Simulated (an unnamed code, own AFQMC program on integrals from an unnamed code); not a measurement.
# CH2N (doublet): AFQMC on the coupled-cluster ladder at distance H1–H2 along a hydrogen transfer = 0.898 Å, cc-pVTZ

Aim: compute CH2N (doublet) with auxiliary-field quantum Monte Carlo on the same integrals as coupled cluster, and set the energies side by side.

Program: unnamed code, Gaussian basis, and an in-house AFQMC program on its integrals; all values are calculated. Level of theory: cc-pVTZ, frozen cores. These are calculated values, not measurements.

To be run: PBE (unrestricted); CCSD(T) on UHF; r2SCAN (unrestricted); PBE0 (unrestricted); B3LYP (unrestricted); wB97M-V (unrestricted); B2PLYP (unrestricted); CCSDT(Q) on UHF; Phaseless AFQMC, CISD trial on UHF; Phaseless AFQMC, single-determinant trial on UHF.

### 1 The system

The geometry derives from fragments relaxed apart (PBE0/def2-TZVP) and kept rigid, so it is no stationary point. A hydrogen atom is moved between rigid fragments.

4 atoms, charge 0, spin multiplicity 2.

Atoms are counted from 1 here; the program's logs count them from 0.

Bond lengths: H2–C4 1.205 Å, N3–C4 1.160 Å. Angles: H2–C4–N3 180.0°.

### 2 PBE (unrestricted)

Input file in.yaml:

```yaml
crystal:
  periodic: [false, false, false]
  atoms:
    - {symbol: H, position_ang: [0.000000, 0.000000, -1.566021]}
    - {symbol: H, position_ang: [0.000000, 0.000000, -0.668021]}
    - {symbol: N, position_ang: [0.000000, 0.000000, 1.697063]}
    - {symbol: C, position_ang: [0.000000, 0.000000, 0.536979]}
basis:
  gaussian: {orbitals: cc-pVTZ}
magnetization: {spin_polarized: true, initial_magnetization: 1}
hamiltonian: {xc: {name: PBE}}
output: {orbitals: {seedname: orbitals}}
```

Run with:

```sh
$ dft run in.yaml --threads 1 --pin off --events-out ev --progress --plain --max-ram 5632MiB --backend cpu
```

The log of the run:

```text
Functional definition: PBE
  name "PBE"
  cite "Perdew, Burke & Ernzerhof, Phys. Rev. Lett. 77, 3865 (1996) doi:10.1103/PhysRevLett.77.3865"
  parent pbe
  parameter kappa = 0.804
  parameter beta = 0.06672455060314922
  exchange = pbe_x(kappa = kappa, mu = beta*pi^2/3)
  correlation = pbe_c(beta = beta)
459 factors; their error is unknown
mean field evaluation 1: about -2548.3049 eV, gradient 3.3e1 eV
mean field evaluation 2: about -2511.7996 eV, gradient 8.2e1 eV
mean field evaluation 4: about -2552.6223 eV, gradient 6.8e0 eV
mean field evaluation 8: about -2552.9519 eV, gradient 1.4e-1 eV
mean field evaluation 16: about -2552.9435 eV, gradient 3.1e-5 eV
mean field -2552.94354088 eV, -93.8189446800 hartree, gradient 3.1e-5 eV, S^2 0.755105; 0 other end points of the search recorded, 0 dependent functions left out
reference -2552.94356741 eV, -93.8189456551 hartree; 8, 7 occupied and 80, 81 virtual orbitals, 459 factors
Total energy: -2552.94356741 eV, -93.8189456551 hartree
```

Wall time 0.88 s (1 thread of AMD EPYC 7R13 (Zen 3), shared host); peak memory 1.8 GiB.

From the report: ⟨S²⟩ of the determinant 0.755 (pure doublet: 0.75).

### 3 CCSD(T) on UHF

in.yaml, as its differences from that of step 2:

```diff
@@ -10,3 +10,2 @@
 magnetization: {spin_polarized: true, initial_magnetization: 1}
-hamiltonian: {xc: {name: PBE}}
-output: {orbitals: {seedname: orbitals}}
+correlation: {method: ccsd_t, electrons: outside_noble_gas, hamiltonian_folder: ham}
```

Run with:

```sh
$ dft run in.yaml --threads 1 --pin off --events-out ev --progress --plain --max-ram 16896MiB --backend cuda --devices 0, --max-vram 18GiB
```

The log of the run, shortened:

```text
Functional definition: HF
  name "HF"
  cite "Fock, Z. Phys. 61, 126 (1930) doi:10.1007/BF01340294"
  parent pbe
[...]
503 factors; integrals over basis functions are off by at most 1.3e-3 eV
[...]
mean field -2540.45003850 eV, -93.3598169359 hartree, gradient 1.8e-6 eV, S^2 0.953962; 0 other end points of the search recorded, 0 dependent functions left out
2 core orbitals not correlated: weight in the atoms' cores, before any rotation towards them, 1.000 or more for the frozen orbitals, at most 0.000 for the correlated occupied ones
reference -2540.45003850 eV, -93.3598169359 hartree; 6, 5 occupied and 80, 81 virtual orbitals, 503 factors
second order -9.23568241 eV of doubles, -0.00000000 eV of singles
cycle   1  -9.15362597 eV  change    8.2e-2 eV  update   1.1e-1
[...]
cycle  12  -9.83817008 eV  change    2.9e-7 eV  update   1.0e-5
perturbative correction -0.51720462 eV, -0.0190069192 hartree
Total energy: -2550.80541319 eV, -93.7403699369 hartree
```

Run time: 1.8 s. Hardware: 1 × NVIDIA H100 80GB HBM3 with 1 thread of AMD EPYC 7R13 (Zen 3), shared host; peak host memory 1.8 GiB.

From the report: ⟨S²⟩ of the determinant 0.954 (pure doublet: 0.75); correlation -10.3554 eV; T1 0.048; largest double amplitude 0.09.

This run also writes the integrals to the folder ham.

### 4 r2SCAN (unrestricted)

in.yaml, as its differences from that of step 3:

```diff
@@ -10,2 +10,2 @@
 magnetization: {spin_polarized: true, initial_magnetization: 1}
-correlation: {method: ccsd_t, electrons: outside_noble_gas, hamiltonian_folder: ham}
+hamiltonian: {xc: {name: r2SCAN}}
```

Run with:

```sh
$ dft run in.yaml --threads 1 --pin off --events-out ev --progress --plain --max-ram 5632MiB --backend cpu
```

The log of the run:

```text
Functional definition: r2SCAN
  name "r2SCAN"
  cite "Furness, Kaplan, Ning, Perdew & Sun, J. Phys. Chem. Lett. 11, 8208 (2020) doi:10.1021/acs.jpclett.0c02405"
  cite "Furness, Kaplan, Ning, Perdew & Sun, J. Phys. Chem. Lett. 11, 9248 (2020) doi:10.1021/acs.jpclett.0c03077"
  parent r2scan
  parameter k0 = 0.174
  parameter k1 = 0.065
  parameter a1 = 4.9479
  exchange = r2scan_x(k0 = k0, k1 = k1, a1 = a1)
  correlation = r2scan_c
459 factors; their error is unknown
mean field evaluation 1: about -2550.6344 eV, gradient 3.1e1 eV
mean field evaluation 2: about -2522.2496 eV, gradient 7.5e1 eV
mean field evaluation 4: about -2554.4049 eV, gradient 4.8e0 eV
mean field evaluation 8: about -2554.5748 eV, gradient 1.5e-1 eV
mean field evaluation 16: about -2554.5666 eV, gradient 5.4e-4 eV
mean field -2554.56659074 eV, -93.8785906622 hartree, gradient 1.3e-5 eV, S^2 0.761201; 0 other end points of the search recorded, 0 dependent functions left out
reference -2554.56659907 eV, -93.8785909683 hartree; 8, 7 occupied and 80, 81 virtual orbitals, 459 factors
Total energy: -2554.56659907 eV, -93.8785909683 hartree
```

Run time: 1.7 s. Hardware: 1 thread of AMD EPYC 7R13 (Zen 3), shared host; peak memory 1.8 GiB.

From the report: ⟨S²⟩ of the determinant 0.761 (pure doublet: 0.75).

### 5 PBE0 (unrestricted)

in.yaml, as its differences from that of step 4:

```diff
@@ -10,2 +10,3 @@
 magnetization: {spin_polarized: true, initial_magnetization: 1}
-hamiltonian: {xc: {name: r2SCAN}}
+hamiltonian: {xc: {name: PBE0}}
+output: {orbitals: {seedname: orbitals}}
```

The command is unchanged.

The log of the run:

```text
Functional definition: PBE0
  name "PBE0"
  cite "Adamo & Barone, J. Chem. Phys. 110, 6158 (1999) doi:10.1063/1.478522"
  cite "Perdew, Burke & Ernzerhof, Phys. Rev. Lett. 77, 3865 (1996) doi:10.1103/PhysRevLett.77.3865"
  parent pbe
  parameter a = 0.25
  parameter kappa = 0.804
  parameter beta = 0.06672455060314922
  exchange = (1 - a)*pbe_x(kappa = kappa, mu = beta*pi^2/3) + a*exact_x
  correlation = pbe_c(beta = beta)
471 factors; their error is unknown
mean field evaluation 1: about -2549.5150 eV, gradient 2.8e1 eV
mean field evaluation 2: about -2535.8510 eV, gradient 5.9e1 eV
mean field evaluation 4: about -2552.7443 eV, gradient 2.8e0 eV
mean field evaluation 8: about -2552.7980 eV, gradient 9.7e-2 eV
mean field evaluation 16: about -2552.7980 eV, gradient 1.2e-4 eV
mean field -2552.79800676 eV, -93.8135963998 hartree, gradient 3.0e-5 eV, S^2 0.760211; 0 other end points of the search recorded, 0 dependent functions left out
reference -2552.79802751 eV, -93.8135971624 hartree; 8, 7 occupied and 80, 81 virtual orbitals, 471 factors
Total energy: -2552.79802751 eV, -93.8135971624 hartree
```

Run time: 1 s. Hardware: 1 thread of AMD EPYC 7R13 (Zen 3), shared host; peak memory 1.8 GiB.

From the report: ⟨S²⟩ of the determinant 0.760 (pure doublet: 0.75).

### 6 B3LYP (unrestricted)

in.yaml, as its differences from that of step 5:

```diff
@@ -10,3 +10,2 @@
 magnetization: {spin_polarized: true, initial_magnetization: 1}
-hamiltonian: {xc: {name: PBE0}}
-output: {orbitals: {seedname: orbitals}}
+hamiltonian: {xc: {name: B3LYP}}
```

Launched as before.

The log of the run, shortened:

```text
Functional definition: B3LYP
  name "B3LYP"
  cite "Stephens, Devlin, Chabalowski & Frisch, J. Phys. Chem. 98, 11623 (1994) doi:10.1021/j100096a001"
  cite "Becke, Phys. Rev. A 38, 3098 (1988) doi:10.1103/PhysRevA.38.3098"
  cite "Lee, Yang & Parr, Phys. Rev. B 37, 785 (1988) doi:10.1103/PhysRevB.37.785"
  cite "Vosko, Wilk & Nusair, Can. J. Phys. 58, 1200 (1980) doi:10.1139/p80-159"
[...]
459 factors; their error is unknown
[...]
mean field -2556.13825781 eV, -93.9363483617 hartree, gradient 1.8e-5 eV, S^2 0.757880; 0 other end points of the search recorded, 0 dependent functions left out
reference -2556.13843919 eV, -93.9363550273 hartree; 8, 7 occupied and 80, 81 virtual orbitals, 459 factors
Total energy: -2556.13843919 eV, -93.9363550273 hartree
```

It took 0.94 s on 1 thread of AMD EPYC 7R13 (Zen 3), shared host; peak memory 1.8 GiB.

From the report: ⟨S²⟩ of the determinant 0.758 (pure doublet: 0.75).

### 7 wB97M-V (unrestricted)

in.yaml, as its differences from that of step 6:

```diff
@@ -10,2 +10,3 @@
 magnetization: {spin_polarized: true, initial_magnetization: 1}
-hamiltonian: {xc: {name: B3LYP}}
+hamiltonian: {xc: {name: wB97M-V}}
+output: {orbitals: {seedname: orbitals}}
```

Launched as before.

The log of the run, shortened:

```text
Functional definition: wB97M-V
  name "wB97M-V"
  cite "Mardirossian & Head-Gordon, J. Chem. Phys. 144, 214110 (2016) doi:10.1063/1.4952647"
  cite "Becke, J. Chem. Phys. 107, 8554 (1997) doi:10.1063/1.475007"
  cite "Vydrov & Van Voorhis, J. Chem. Phys. 133, 244103 (2010) doi:10.1063/1.3521275"
  # Of w^i u^j: cxij and so on, Table III.
[...]
  gx(w, u) = 1 - cx + cx01*u + cx10*w
  gss(w, u) = css00 + css04*u^4 + css10*w + css20*w^2 + css43*w^4*u^3
  gos(w, u) = cos00 + cos10*w + (cos20 + cos21*u)*w^2 + (cos60 + cos61*u)*w^6
[...]
      + integral(e_c_pw_mod_opposite_spin*gos(b97_w_opposite, b97_u_opposite)) + vv10(b, c)
459 factors; their error is unknown
108 factors; integrals over basis functions are off by at most 5.2e-5 eV
[...]
mean field -2554.83276122 eV, -93.8883722469 hartree, gradient 3.7e-5 eV, S^2 0.756460; 0 other end points of the search recorded, 0 dependent functions left out
reference -2554.83278950 eV, -93.8883732861 hartree; 8, 7 occupied and 80, 81 virtual orbitals, 459 factors
Total energy: -2554.83278950 eV, -93.8883732861 hartree
```

Run time: 2.9 s. Hardware: 1 thread of AMD EPYC 7R13 (Zen 3), shared host; peak memory 1.8 GiB.

From the report: ⟨S²⟩ of the determinant 0.756 (pure doublet: 0.75).

### 8 B2PLYP (unrestricted)

in.yaml, as its differences from that of step 7:

```diff
@@ -10,3 +10,3 @@
 magnetization: {spin_polarized: true, initial_magnetization: 1}
-hamiltonian: {xc: {name: wB97M-V}}
-output: {orbitals: {seedname: orbitals}}
+hamiltonian: {xc: {name: B2PLYP}}
+correlation: {electrons: outside_noble_gas}
```

Launched as before.

The log of the run, shortened:

```text
Functional definition: B2PLYP
  name "B2PLYP"
  cite "Grimme, J. Chem. Phys. 124, 034108 (2006) doi:10.1063/1.2148954"
  cite "Becke, Phys. Rev. A 38, 3098 (1988) doi:10.1103/PhysRevA.38.3098"
  cite "Lee, Yang & Parr, Phys. Rev. B 37, 785 (1988) doi:10.1103/PhysRevB.37.785"
[...]
503 factors; integrals over basis functions are off by at most 1.3e-3 eV
[...]
mean field -2550.69476481 eV, -93.7363036838 hartree, gradient 5.3e-6 eV, S^2 0.772631; 0 other end points of the search recorded, 0 dependent functions left out
2 core orbitals not correlated: weight in the atoms' cores, before any rotation towards them, 1.000 or more for the frozen orbitals, at most 0.000 for the correlated occupied ones
reference -2550.69488244 eV, -93.7363080068 hartree; 6, 5 occupied and 80, 81 virtual orbitals, 503 factors
second order -12.22880368 eV of doubles, -0.00000000 eV of singles
Total energy: -2553.99665944 eV, -93.8576460732 hartree
```

Run time: 1.2 s. Hardware: 1 thread of AMD EPYC 7R13 (Zen 3), shared host; peak memory 1.8 GiB.

From the report: ⟨S²⟩ of the determinant 0.773 (pure doublet: 0.75).

### 9 CCSDT(Q) on UHF

in.yaml, as its differences from that of step 8:

```diff
@@ -10,3 +10,2 @@
 magnetization: {spin_polarized: true, initial_magnetization: 1}
-hamiltonian: {xc: {name: B2PLYP}}
-correlation: {electrons: outside_noble_gas}
+correlation: {method: ccsdt_q, electrons: outside_noble_gas}
```

Run with:

```sh
$ dft run in.yaml --threads 1 --pin off --events-out ev --progress --plain --max-ram 16896MiB --backend cuda --devices 0, --max-vram 18GiB
```

The log of the run, shortened:

```text
Functional definition: HF
  name "HF"
  cite "Fock, Z. Phys. 61, 126 (1930) doi:10.1007/BF01340294"
  parent pbe
[...]
1031 factors; integrals over basis functions are off by at most 2.1e-7 eV
[...]
mean field -2540.45005539 eV, -93.3598175565 hartree, gradient 1.7e-6 eV, S^2 0.953963; 0 other end points of the search recorded, 0 dependent functions left out
2 core orbitals not correlated: weight in the atoms' cores, before any rotation towards them, 1.000 or more for the frozen orbitals, at most 0.000 for the correlated occupied ones
reference -2540.45005539 eV, -93.3598175565 hartree; 6, 5 occupied and 80, 81 virtual orbitals, 1031 factors
second order -9.23569988 eV of doubles, -0.00000000 eV of singles
cycle   1  -9.15361476 eV  change    8.2e-2 eV  update   1.2e-1
[...]
cycle  21  -10.37226640 eV  change    1.3e-6 eV  update   3.8e-7
perturbative correction -0.04902828 eV, -0.0018017562 hartree
Total energy: -2550.87135007 eV, -93.7427930724 hartree
```

It took 12 s on 1 × NVIDIA H100 80GB HBM3 with 1 thread of AMD EPYC 7R13 (Zen 3), shared host; peak host memory 1.8 GiB.

From the report: ⟨S²⟩ of the determinant 0.954 (pure doublet: 0.75); correlation -10.4213 eV; T1 0.051; largest double amplitude 0.10.

### 10 Phaseless AFQMC, CISD trial on UHF

It reads the integrals that the CCSD(T) run on this determinant wrote.

Run with:

```sh
$ afqmc ham --method phaseless --trial cisd --walkers 1600 --populations 20 --least-time 60 --time-step 0.005 --steps-per-block 50 --equilibration-blocks 28 --max-blocks 4000 --target-error 0.0002 --factor-cut 1e-05 --start spin_pure --seed 994 --release-times 0.24,0.51,0.99,1.62,2.4 --release-step 0.03 --release-every 3 --taylor-order 6
```

The log of the run:

```text
orbitals 86  electrons 6 5  factors 503 of 503
reference energy -93.35981694 Eh
CCSD correlation -0.36154659 Eh in 13 cycles, weight of the determinant in the CISD state 0.8313
energy of the start -93.703125 Eh
 block  time / (1/Eh)  mean weight  energy / Eh
     1     0.250  1.0003  -93.714328
     2     0.500  1.0002  -93.723017
     3     0.750  1.0005  -93.729685
     4     1.000  0.9993  -93.734887
     5     1.250  0.9998  -93.738553
     6     1.500  1.0000  -93.738725
     7     1.750  1.0002  -93.738251
     8     2.000  1.0003  -93.737893
     9     2.250  0.9996  -93.737390
    10     2.500  1.0002  -93.736823
    15     3.750  1.0001  -93.743970
    22     5.500  1.0003  -93.740856
    29     7.250  0.9997  -93.741478
    36     9.000  1.0007  -93.739053
    43    10.750  1.0006  -93.740933
    50    12.500  0.9993  -93.741363
    57    14.250  1.0007  -93.742941
    64    16.000  0.9996  -93.739898
    71    17.750  0.9998  -93.740049
    78    19.500  0.9997  -93.739888
    85    21.250  1.0002  -93.739490
    92    23.000  1.0002  -93.739116
    99    24.750  0.9997  -93.739705
   106    26.500  1.0005  -93.743444
   113    28.250  1.0004  -93.739667
   120    30.000  1.0004  -93.741389
   127    31.750  1.0000  -93.744841
   134    33.500  0.9994  -93.743561
   141    35.250  1.0002  -93.739959
   148    37.000  0.9990  -93.739198
   155    38.750  0.9995  -93.742191
   162    40.500  0.9997  -93.741080
   169    42.250  1.0000  -93.742974
   176    44.000  1.0002  -93.746491
   183    45.750  1.0004  -93.740193
   190    47.500  1.0008  -93.740520
   197    49.250  0.9998  -93.745391
   204    51.000  1.0004  -93.743561
   211    52.750  1.0003  -93.741792
   218    54.500  0.9996  -93.742463
   225    56.250  0.9990  -93.742342
   232    58.000  1.0000  -93.744095
   239    59.750  0.9993  -93.742792
   246    61.500  0.9989  -93.741245
   253    63.250  1.0000  -93.743625
   260    65.000  0.9999  -93.742645
   267    66.750  1.0009  -93.739245
   274    68.500  0.9994  -93.744529
   281    70.250  1.0009  -93.740598
   288    72.000  0.9994  -93.737178
error from the spread of 20 populations
released: time / (1/Eh)  energy / Eh  error  mean overlap
  0.24  -93.742356  0.000185  0.9964
  0.51  -93.742693  0.000192  0.9926
  0.99  -93.742845  0.000235  0.9866
  1.62  -93.742770  0.000248  0.9762
  2.40  -93.742842  0.000318  0.9652
energy -93.741828 +/- 0.000195 Eh
```

Hardware: 1 × NVIDIA H100 80GB HBM3 with 2 threads of AMD EPYC 7R13 (Zen 3), shared host.

Energy -2550.8451 ± 0.0053 eV. Caveats: constraint bias not in the error.

### 11 Phaseless AFQMC, single-determinant trial on UHF

It reads the integrals that the CCSD(T) run on this determinant wrote.

Run with:

```sh
$ afqmc ham --method phaseless --trial hf --walkers 1600 --populations 20 --least-time 40 --time-step 0.005 --steps-per-block 20 --equilibration-blocks 112 --max-blocks 4000 --target-error 0.001 --factor-cut 1e-05 --start spin_pure --seed 7960 --taylor-order 6
```

The log of the run:

```text
orbitals 86  electrons 6 5  factors 503 of 503
reference energy -93.35981694 Eh
CCSD correlation -0.36154659 Eh in 13 cycles, weight of the determinant in the CISD state 0.8313
energy of the start -93.368172 Eh
 block  time / (1/Eh)  mean weight  energy / Eh
     1     0.100  1.0021  -93.480074
     2     0.200  1.0021  -93.549833
     3     0.300  1.0033  -93.593184
     4     0.400  1.0022  -93.625651
     5     0.500  1.0022  -93.655512
     6     0.600  1.0019  -93.669399
     7     0.700  1.0012  -93.675042
     8     0.800  1.0007  -93.685716
     9     0.900  1.0003  -93.694856
    10     1.000  0.9997  -93.696694
    22     2.200  1.0001  -93.734803
    43     4.300  1.0003  -93.743067
    64     6.400  1.0000  -93.751648
    85     8.500  0.9995  -93.745111
   106    10.600  0.9997  -93.751924
   127    12.700  0.9994  -93.740514
   148    14.800  1.0001  -93.731314
   169    16.900  1.0002  -93.744616
   190    19.000  1.0000  -93.748620
   211    21.100  1.0003  -93.742969
   232    23.200  0.9997  -93.724911
   253    25.300  0.9998  -93.758649
   274    27.400  1.0006  -93.741572
   295    29.500  1.0000  -93.748868
   316    31.600  0.9994  -93.726595
   337    33.700  1.0007  -93.751174
   358    35.800  0.9988  -93.757879
   379    37.900  1.0007  -93.749340
   400    40.000  0.9996  -93.740442
   421    42.100  1.0003  -93.754254
   442    44.200  0.9996  -93.746148
   463    46.300  0.9988  -93.728361
   484    48.400  0.9988  -93.731782
   505    50.500  1.0004  -93.755273
   526    52.600  1.0001  -93.747977
   547    54.700  1.0004  -93.753281
   568    56.800  0.9996  -93.737806
   589    58.900  1.0008  -93.746490
   610    61.000  1.0009  -93.736823
   631    63.100  1.0002  -93.762485
   652    65.200  0.9985  -93.731919
   673    67.300  1.0001  -93.731857
   694    69.400  1.0007  -93.759949
   715    71.500  0.9999  -93.745289
   736    73.600  1.0002  -93.733699
   757    75.700  0.9994  -93.732515
   778    77.800  1.0001  -93.749763
   799    79.900  1.0000  -93.751652
   820    82.000  1.0000  -93.737749
   841    84.100  1.0005  -93.734137
error from the spread of 20 populations
energy -93.743064 +/- 0.000993 Eh
```

Hardware: 1 × NVIDIA H100 80GB HBM3 with 2 threads of AMD EPYC 7R13 (Zen 3), shared host.

Energy -2550.8787 ± 0.0270 eV. Caveats: constraint bias not in the error.

### 12 All levels side by side

On the UHF determinant, counted from CCSDT(Q) (a yardstick, not exact):

| level | energy (eV) | from CCSDT(Q) (kcal/mol) | statistical error (kcal/mol) |
| --- | --- | --- | --- |
| HF | -2540.4500 | +240.32 |  |
| MP2 | -2549.6857 | +27.34 |  |
| CCSD | -2550.2882 | +13.45 |  |
| CCSD(T) | -2550.8054 | +1.52 |  |
| CCSDT(Q) | -2550.8714 | 0.00 |  |
| Phaseless AFQMC, CISD trial, step 0.005, 1600 walkers | -2550.8451 | +0.61 | 0.12 |
| Phaseless AFQMC, single-determinant trial, step 0.005, 1600 walkers | -2550.8787 | -0.17 | 0.62 |

The functionals' totals stand on their own zeros and serve differences with other points: PBE -2552.944 eV; r2SCAN -2554.567 eV; PBE0 -2552.798 eV; B3LYP -2556.138 eV; wB97M-V -2554.833 eV; B2PLYP -2553.997 eV.

### 13 Results

```
                                                      quantity                  value
                                  CCSD(T) on UHF from CCSDT(Q)         +1.52 kcal/mol
              Phaseless AFQMC, CISD trial on UHF from CCSDT(Q)  +0.61 ± 0.12 kcal/mol
Phaseless AFQMC, single-determinant trial on UHF from CCSDT(Q)  -0.17 ± 0.62 kcal/mol
```

In words: On UHF the phaseless walk with the CISD trial lies +0.61 kcal/mol from CCSDT(Q), 5 times its error bar. Error bars are statistical and leave out the constraint, the time step and what remains of the start.
